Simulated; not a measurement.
With DFT-PBEsol with PAW potentials, Os in the hcp (Mg type) structure (P6_3/mmc) relaxes to a = 2.728 Å, c = 4.309 Å. Os has 12 nearest neighbours from 2.67 Å (anticuboctahedral).

Electronic character: metallic (no gap).

Measured, for comparison: V (Å³/atom) 13.85 [static lattice; 0 K; as given in K. Lejaeghere, V. Van Speybroeck, G. Van Oost et al., Critical reviews in solid state and materials sciences (2013), arXiv:1204.2733] against 13.89. The calculation is for a static lattice.

The PBEsol relaxation kept the symmetry of its start. No spin polarisation was allowed. Axis ratios of metals converge slowly with the k-mesh, so a and c are less sure than the volume. Spin–orbit coupling is left out wherever it is not named.

Potentials: the later of the program's two PAW sets.
